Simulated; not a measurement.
# AlH₄ (doublet): PBE, BLYP, r2SCAN, PBE0 over a scan of the distance Al1–H4 along a hydrogen transfer, cc-pVDZ

Aim: run AlH₄ (doublet) with these functionals over a scan of the distance Al1–H4 along a hydrogen transfer, and hold them against the top wave-function level at the same points.

Method: cc-pVDZ, all electrons in the functionals; program: unnamed code, Gaussian basis.

The runs, in order: PBE, BLYP, r2SCAN, PBE0, at 1.475 Å; 1.586 Å; 1.681 Å; 1.776 Å; 1.871 Å; 1.967 Å; 2.062 Å; 2.157 Å; 2.252 Å.

8 further runs of the same task are left out: 8 for a known fault of the program.

## (1) The system

The geometry derives from fragments relaxed apart (PBE0/def2-TZVP) and kept rigid, so it is no stationary point. A hydrogen atom is moved between rigid fragments.

5 atoms, charge 0, spin multiplicity 2.

Atoms are counted from 1 here; the program's logs count them from 0.

Bond lengths: Al1–H2 1.586 Å, Al1–H3 1.586 Å, Al1–H4 1.586 Å. Angles: H2–Al1–H3 120.0°, H2–Al1–H4 120.0°, H3–Al1–H4 120.0°.

No dispersion term is added.

The geometry shown and the zero of energy belong to the point 1.586 Å. The yardstick, FCI, and other wave-function levels (R restricted, U unrestricted, valence and pair active spaces) come from earlier runs.

## (2) PBE, 1.475 Å

Input file in.yaml:

```yaml
crystal:
  periodic: [false, false, false]
  atoms:
    - {symbol: Al, position_ang: [-0.093801, 0.000000, 0.000000]}
    - {symbol: H, position_ang: [-0.886724, 1.373384, 0.000000]}
    - {symbol: H, position_ang: [-0.886724, -1.373384, 0.000000]}
    - {symbol: H, position_ang: [1.381199, 0.000000, 0.000000]}
    - {symbol: H, position_ang: [2.903199, 0.000000, 0.000000]}
basis:
  gaussian: {orbitals: cc-pVDZ}
magnetization: {spin_polarized: true, initial_magnetization: 1}
hamiltonian: {xc: {name: PBE}}
output: {orbitals: {seedname: orbitals}}
```

Started as:

```sh
$ dft run in.yaml --threads 1 --pin off --events-out ev --progress --plain --max-ram 2816MiB --backend cpu
```

The log of the run:

```text
Functional definition: PBE
  name "PBE"
  cite "Perdew, Burke & Ernzerhof, Phys. Rev. Lett. 77, 3865 (1996) doi:10.1103/PhysRevLett.77.3865"
  parent pbe
  parameter kappa = 0.804
  parameter beta = 0.06672455060314922
  exchange = pbe_x(kappa = kappa, mu = beta*pi^2/3)
  correlation = pbe_c(beta = beta)
485 factors; their error is unknown
mean field evaluation 1: about -6653.0238 eV, gradient 1.0e1 eV
mean field evaluation 2: about -6653.7507 eV, gradient 4.5e0 eV
mean field evaluation 4: about -6653.9568 eV, gradient 1.6e-1 eV
mean field evaluation 8: about -6653.9337 eV, gradient 1.2e-2 eV
mean field -6653.93366260 eV, -244.5275519024 hartree, gradient 4.3e-5 eV, S^2 0.751831; 0 other end points of the search recorded, 0 dependent functions left out
reference -6653.93370594 eV, -244.5275534952 hartree; 9, 8 occupied and 29, 30 virtual orbitals, 485 factors
Total energy: -6653.93370594 eV, -244.5275534952 hartree
```

Run time: 0.7 s. Hardware: 1 thread of AMD EPYC 7R13, shared host.

From the report: ⟨S²⟩ of the determinant 0.752 (pure doublet: 0.75).

## (3) PBE, 1.586 Å

Input file in.yaml:

```yaml
crystal:
  periodic: [false, false, false]
  atoms:
    - {symbol: Al, position_ang: [-0.097403, 0.000000, 0.000000]}
    - {symbol: H, position_ang: [-0.890327, 1.373384, 0.000000]}
    - {symbol: H, position_ang: [-0.890327, -1.373384, 0.000000]}
    - {symbol: H, position_ang: [1.488444, 0.000000, 0.000000]}
    - {symbol: H, position_ang: [2.899597, 0.000000, 0.000000]}
basis:
  gaussian: {orbitals: cc-pVDZ}
magnetization: {spin_polarized: true, initial_magnetization: 1}
hamiltonian: {xc: {name: PBE}}
output: {orbitals: {seedname: orbitals}}
```

The command is unchanged.

The log of the run (excerpt; [...] marks lines left out):

```text
Functional definition: PBE
  name "PBE"
  cite "Perdew, Burke & Ernzerhof, Phys. Rev. Lett. 77, 3865 (1996) doi:10.1103/PhysRevLett.77.3865"
  parent pbe
[...]
485 factors; their error is unknown
[...]
mean field -6654.12472998 eV, -244.5345734989 hartree, gradient 1.1e-5 eV, S^2 0.753016; 0 other end points of the search recorded, 0 dependent functions left out
reference -6654.12477324 eV, -244.5345750888 hartree; 9, 8 occupied and 29, 30 virtual orbitals, 485 factors
Total energy: -6654.12477324 eV, -244.5345750888 hartree
```

Run time: 0.61 s. Hardware: 1 thread of AMD EPYC 7R13, shared host.

From the report: ⟨S²⟩ of the determinant 0.753 (pure doublet: 0.75).

## (4) PBE, 1.681 Å

Input file in.yaml:

```yaml
crystal:
  periodic: [false, false, false]
  atoms:
    - {symbol: Al, position_ang: [-0.100496, 0.000000, 0.000000]}
    - {symbol: H, position_ang: [-0.893420, 1.373384, 0.000000]}
    - {symbol: H, position_ang: [-0.893419, -1.373384, 0.000000]}
    - {symbol: H, position_ang: [1.580504, 0.000000, 0.000000]}
    - {symbol: H, position_ang: [2.896504, 0.000000, 0.000000]}
basis:
  gaussian: {orbitals: cc-pVDZ}
magnetization: {spin_polarized: true, initial_magnetization: 1}
hamiltonian: {xc: {name: PBE}}
output: {orbitals: {seedname: orbitals}}
```

The command is unchanged.

The log of the run (excerpt; [...] marks lines left out):

```text
Functional definition: PBE
  name "PBE"
  cite "Perdew, Burke & Ernzerhof, Phys. Rev. Lett. 77, 3865 (1996) doi:10.1103/PhysRevLett.77.3865"
  parent pbe
[...]
485 factors; their error is unknown
[...]
mean field -6654.20761488 eV, -244.5376194628 hartree, gradient 1.7e-5 eV, S^2 0.754443; 3 other end points of the search recorded, 0 dependent functions left out
reference -6654.20765806 eV, -244.5376210497 hartree; 9, 8 occupied and 29, 30 virtual orbitals, 485 factors
Total energy: -6654.20765806 eV, -244.5376210497 hartree
```

Run time: 1.1 s. Hardware: 1 thread of AMD EPYC 7R13, shared host.

From the report: ⟨S²⟩ of the determinant 0.754 (pure doublet: 0.75).

From 1.586 Å: -0.083 eV.

## (5) PBE, 1.776 Å

Input file in.yaml:

```yaml
crystal:
  periodic: [false, false, false]
  atoms:
    - {symbol: Al, position_ang: [-0.103583, 0.000000, 0.000000]}
    - {symbol: H, position_ang: [-0.896507, 1.373384, 0.000000]}
    - {symbol: H, position_ang: [-0.896507, -1.373384, 0.000000]}
    - {symbol: H, position_ang: [1.672417, 0.000000, 0.000000]}
    - {symbol: H, position_ang: [2.893417, 0.000000, 0.000000]}
basis:
  gaussian: {orbitals: cc-pVDZ}
magnetization: {spin_polarized: true, initial_magnetization: 1}
hamiltonian: {xc: {name: PBE}}
output: {orbitals: {seedname: orbitals}}
```

Same command.

The log of the run (excerpt; [...] marks lines left out):

```text
Functional definition: PBE
  name "PBE"
  cite "Perdew, Burke & Ernzerhof, Phys. Rev. Lett. 77, 3865 (1996) doi:10.1103/PhysRevLett.77.3865"
  parent pbe
[...]
485 factors; their error is unknown
[...]
mean field -6654.27599183 eV, -244.5401322696 hartree, gradient 2.4e-5 eV, S^2 0.755791; 3 other end points of the search recorded, 0 dependent functions left out
reference -6654.27603487 eV, -244.5401338512 hartree; 9, 8 occupied and 29, 30 virtual orbitals, 485 factors
Total energy: -6654.27603487 eV, -244.5401338512 hartree
```

Wall time 1.1 s (1 thread of AMD EPYC 7R13, shared host).

From the report: ⟨S²⟩ of the determinant 0.756 (pure doublet: 0.75).

From 1.586 Å: -0.151 eV.

## (6) PBE, 1.871 Å

Input file in.yaml:

```yaml
crystal:
  periodic: [false, false, false]
  atoms:
    - {symbol: Al, position_ang: [-0.106671, 0.000000, 0.000000]}
    - {symbol: H, position_ang: [-0.899595, 1.373384, 0.000000]}
    - {symbol: H, position_ang: [-0.899594, -1.373384, 0.000000]}
    - {symbol: H, position_ang: [1.764329, 0.000000, 0.000000]}
    - {symbol: H, position_ang: [2.890329, 0.000000, 0.000000]}
basis:
  gaussian: {orbitals: cc-pVDZ}
magnetization: {spin_polarized: true, initial_magnetization: 1}
hamiltonian: {xc: {name: PBE}}
output: {orbitals: {seedname: orbitals}}
```

Launched as before.

The log of the run (excerpt; [...] marks lines left out):

```text
Functional definition: PBE
  name "PBE"
  cite "Perdew, Burke & Ernzerhof, Phys. Rev. Lett. 77, 3865 (1996) doi:10.1103/PhysRevLett.77.3865"
  parent pbe
[...]
485 factors; their error is unknown
[...]
mean field -6654.37269060 eV, -244.5436858837 hartree, gradient 2.7e-5 eV, S^2 0.756195; 3 other end points of the search recorded, 0 dependent functions left out
reference -6654.37273335 eV, -244.5436874546 hartree; 9, 8 occupied and 29, 30 virtual orbitals, 485 factors
Total energy: -6654.37273335 eV, -244.5436874546 hartree
```

It took 1 s on 1 thread of AMD EPYC 7R13, shared host.

From the report: ⟨S²⟩ of the determinant 0.756 (pure doublet: 0.75).

From 1.586 Å: -0.248 eV.

## (7) PBE, 1.967 Å

Input file in.yaml:

```yaml
crystal:
  periodic: [false, false, false]
  atoms:
    - {symbol: Al, position_ang: [-0.109791, 0.000000, 0.000000]}
    - {symbol: H, position_ang: [-0.902715, 1.373384, 0.000000]}
    - {symbol: H, position_ang: [-0.902714, -1.373384, 0.000000]}
    - {symbol: H, position_ang: [1.857209, 0.000000, 0.000000]}
    - {symbol: H, position_ang: [2.887209, 0.000000, 0.000000]}
basis:
  gaussian: {orbitals: cc-pVDZ}
magnetization: {spin_polarized: true, initial_magnetization: 1}
hamiltonian: {xc: {name: PBE}}
output: {orbitals: {seedname: orbitals}}
```

Same command.

The log of the run (excerpt; [...] marks lines left out):

```text
Functional definition: PBE
  name "PBE"
  cite "Perdew, Burke & Ernzerhof, Phys. Rev. Lett. 77, 3865 (1996) doi:10.1103/PhysRevLett.77.3865"
  parent pbe
[...]
485 factors; their error is unknown
[...]
mean field -6654.51777368 eV, -244.5490175886 hartree, gradient 2.5e-5 eV, S^2 0.755235; 3 other end points of the search recorded, 0 dependent functions left out
reference -6654.51781588 eV, -244.5490191395 hartree; 9, 8 occupied and 29, 30 virtual orbitals, 485 factors
Total energy: -6654.51781588 eV, -244.5490191395 hartree
```

It took 0.98 s on 1 thread of AMD EPYC 7R13, shared host.

From the report: ⟨S²⟩ of the determinant 0.755 (pure doublet: 0.75).

From 1.586 Å: -0.393 eV.

## (8) PBE, 2.062 Å

Input file in.yaml:

```yaml
crystal:
  periodic: [false, false, false]
  atoms:
    - {symbol: Al, position_ang: [-0.112878, 0.000000, 0.000000]}
    - {symbol: H, position_ang: [-0.905802, 1.373384, 0.000000]}
    - {symbol: H, position_ang: [-0.905802, -1.373384, 0.000000]}
    - {symbol: H, position_ang: [1.949122, 0.000000, 0.000000]}
    - {symbol: H, position_ang: [2.884122, 0.000000, 0.000000]}
basis:
  gaussian: {orbitals: cc-pVDZ}
magnetization: {spin_polarized: true, initial_magnetization: 1}
hamiltonian: {xc: {name: PBE}}
output: {orbitals: {seedname: orbitals}}
```

Same command.

The log of the run (excerpt; [...] marks lines left out):

```text
Functional definition: PBE
  name "PBE"
  cite "Perdew, Burke & Ernzerhof, Phys. Rev. Lett. 77, 3865 (1996) doi:10.1103/PhysRevLett.77.3865"
  parent pbe
[...]
485 factors; their error is unknown
[...]
mean field -6654.69032216 eV, -244.5553586282 hartree, gradient 2.2e-5 eV, S^2 0.753636; 3 other end points of the search recorded, 0 dependent functions left out
reference -6654.69036358 eV, -244.5553601505 hartree; 9, 8 occupied and 29, 30 virtual orbitals, 485 factors
Total energy: -6654.69036358 eV, -244.5553601505 hartree
```

Wall time 1 s (1 thread of AMD EPYC 7R13, shared host).

From the report: ⟨S²⟩ of the determinant 0.754 (pure doublet: 0.75).

From 1.586 Å: -0.566 eV.

## (9) PBE, 2.157 Å

Input file in.yaml:

```yaml
crystal:
  periodic: [false, false, false]
  atoms:
    - {symbol: Al, position_ang: [-0.115966, 0.000000, 0.000000]}
    - {symbol: H, position_ang: [-0.908890, 1.373384, 0.000000]}
    - {symbol: H, position_ang: [-0.908889, -1.373384, 0.000000]}
    - {symbol: H, position_ang: [2.041034, 0.000000, 0.000000]}
    - {symbol: H, position_ang: [2.881034, 0.000000, 0.000000]}
basis:
  gaussian: {orbitals: cc-pVDZ}
magnetization: {spin_polarized: true, initial_magnetization: 1}
hamiltonian: {xc: {name: PBE}}
output: {orbitals: {seedname: orbitals}}
```

The command is unchanged.

The log of the run (excerpt; [...] marks lines left out):

```text
Functional definition: PBE
  name "PBE"
  cite "Perdew, Burke & Ernzerhof, Phys. Rev. Lett. 77, 3865 (1996) doi:10.1103/PhysRevLett.77.3865"
  parent pbe
[...]
485 factors; their error is unknown
[...]
mean field -6654.83108926 eV, -244.5605317238 hartree, gradient 3.1e-5 eV, S^2 0.752322; 3 other end points of the search recorded, 0 dependent functions left out
reference -6654.83112993 eV, -244.5605332184 hartree; 9, 8 occupied and 29, 30 virtual orbitals, 485 factors
Total energy: -6654.83112993 eV, -244.5605332184 hartree
```

Wall time 1.3 s (1 thread of AMD EPYC 7R13, shared host).

From the report: ⟨S²⟩ of the determinant 0.752 (pure doublet: 0.75).

From 1.586 Å: -0.706 eV.

## (10) PBE, 2.252 Å

Input file in.yaml:

```yaml
crystal:
  periodic: [false, false, false]
  atoms:
    - {symbol: Al, position_ang: [-0.119053, 0.000000, 0.000000]}
    - {symbol: H, position_ang: [-0.911977, 1.373384, 0.000000]}
    - {symbol: H, position_ang: [-0.911977, -1.373384, 0.000000]}
    - {symbol: H, position_ang: [2.132947, 0.000000, 0.000000]}
    - {symbol: H, position_ang: [2.877947, 0.000000, 0.000000]}
basis:
  gaussian: {orbitals: cc-pVDZ}
magnetization: {spin_polarized: true, initial_magnetization: 1}
hamiltonian: {xc: {name: PBE}}
output: {orbitals: {seedname: orbitals}}
```

Same command.

The log of the run (excerpt; [...] marks lines left out):

```text
Functional definition: PBE
  name "PBE"
  cite "Perdew, Burke & Ernzerhof, Phys. Rev. Lett. 77, 3865 (1996) doi:10.1103/PhysRevLett.77.3865"
  parent pbe
[...]
485 factors; their error is unknown
[...]
mean field -6654.83031656 eV, -244.5605033275 hartree, gradient 1.6e-5 eV, S^2 0.751579; 0 other end points of the search recorded, 0 dependent functions left out
reference -6654.83035675 eV, -244.5605048046 hartree; 9, 8 occupied and 29, 30 virtual orbitals, 485 factors
Total energy: -6654.83035675 eV, -244.5605048046 hartree
```

Run time: 0.59 s. Hardware: 1 thread of AMD EPYC 7R13, shared host.

From the report: ⟨S²⟩ of the determinant 0.752 (pure doublet: 0.75).

From 1.586 Å: -0.706 eV.

## (11) BLYP, 1.475 Å

Input file in.yaml:

```yaml
crystal:
  periodic: [false, false, false]
  atoms:
    - {symbol: Al, position_ang: [-0.093801, 0.000000, 0.000000]}
    - {symbol: H, position_ang: [-0.886724, 1.373384, 0.000000]}
    - {symbol: H, position_ang: [-0.886724, -1.373384, 0.000000]}
    - {symbol: H, position_ang: [1.381199, 0.000000, 0.000000]}
    - {symbol: H, position_ang: [2.903199, 0.000000, 0.000000]}
basis:
  gaussian: {orbitals: cc-pVDZ}
magnetization: {spin_polarized: true, initial_magnetization: 1}
hamiltonian: {xc: {name: BLYP}}
```

Launched as before.

The log of the run (excerpt; [...] marks lines left out):

```text
Functional definition: BLYP
  name "BLYP"
  cite "Becke, Phys. Rev. A 38, 3098 (1988) doi:10.1103/PhysRevA.38.3098"
  cite "Lee, Yang & Parr, Phys. Rev. B 37, 785 (1988) doi:10.1103/PhysRevB.37.785"
[...]
485 factors; their error is unknown
[...]
mean field -6657.85212531 eV, -244.6715527510 hartree, gradient 1.2e-5 eV, S^2 0.751790; 0 other end points of the search recorded, 0 dependent functions left out
reference -6657.85246096 eV, -244.6715650858 hartree; 9, 8 occupied and 29, 30 virtual orbitals, 485 factors
Total energy: -6657.85246096 eV, -244.6715650858 hartree
```

Run time: 0.61 s. Hardware: 1 thread of AMD EPYC 7R13, shared host.

From the report: ⟨S²⟩ of the determinant 0.752 (pure doublet: 0.75).

## (12) BLYP, 1.586 Å

Input file in.yaml:

```yaml
crystal:
  periodic: [false, false, false]
  atoms:
    - {symbol: Al, position_ang: [-0.097403, 0.000000, 0.000000]}
    - {symbol: H, position_ang: [-0.890327, 1.373384, 0.000000]}
    - {symbol: H, position_ang: [-0.890327, -1.373384, 0.000000]}
    - {symbol: H, position_ang: [1.488444, 0.000000, 0.000000]}
    - {symbol: H, position_ang: [2.899597, 0.000000, 0.000000]}
basis:
  gaussian: {orbitals: cc-pVDZ}
magnetization: {spin_polarized: true, initial_magnetization: 1}
hamiltonian: {xc: {name: BLYP}}
```

Same command.

The log of the run (excerpt; [...] marks lines left out):

```text
Functional definition: BLYP
  name "BLYP"
  cite "Becke, Phys. Rev. A 38, 3098 (1988) doi:10.1103/PhysRevA.38.3098"
  cite "Lee, Yang & Parr, Phys. Rev. B 37, 785 (1988) doi:10.1103/PhysRevB.37.785"
[...]
485 factors; their error is unknown
[...]
mean field -6658.03316779 eV, -244.6782059393 hartree, gradient 1.9e-5 eV, S^2 0.752703; 0 other end points of the search recorded, 0 dependent functions left out
reference -6658.03350364 eV, -244.6782182817 hartree; 9, 8 occupied and 29, 30 virtual orbitals, 485 factors
Total energy: -6658.03350364 eV, -244.6782182817 hartree
```

Wall time 0.7 s (1 thread of AMD EPYC 7R13, shared host).

From the report: ⟨S²⟩ of the determinant 0.753 (pure doublet: 0.75).

## (13) BLYP, 1.681 Å

Input file in.yaml:

```yaml
crystal:
  periodic: [false, false, false]
  atoms:
    - {symbol: Al, position_ang: [-0.100496, 0.000000, 0.000000]}
    - {symbol: H, position_ang: [-0.893420, 1.373384, 0.000000]}
    - {symbol: H, position_ang: [-0.893419, -1.373384, 0.000000]}
    - {symbol: H, position_ang: [1.580504, 0.000000, 0.000000]}
    - {symbol: H, position_ang: [2.896504, 0.000000, 0.000000]}
basis:
  gaussian: {orbitals: cc-pVDZ}
magnetization: {spin_polarized: true, initial_magnetization: 1}
hamiltonian: {xc: {name: BLYP}}
```

The command is unchanged.

The log of the run (excerpt; [...] marks lines left out):

```text
Functional definition: BLYP
  name "BLYP"
  cite "Becke, Phys. Rev. A 38, 3098 (1988) doi:10.1103/PhysRevA.38.3098"
  cite "Lee, Yang & Parr, Phys. Rev. B 37, 785 (1988) doi:10.1103/PhysRevB.37.785"
[...]
485 factors; their error is unknown
[...]
mean field -6658.10731455 eV, -244.6809307823 hartree, gradient 1.9e-5 eV, S^2 0.753864; 3 other end points of the search recorded, 0 dependent functions left out
reference -6658.10765051 eV, -244.6809431288 hartree; 9, 8 occupied and 29, 30 virtual orbitals, 485 factors
Total energy: -6658.10765051 eV, -244.6809431288 hartree
```

It took 1 s on 1 thread of AMD EPYC 7R13, shared host.

From the report: ⟨S²⟩ of the determinant 0.754 (pure doublet: 0.75).

From 1.586 Å: -0.074 eV.

[end of part 1 of 4]
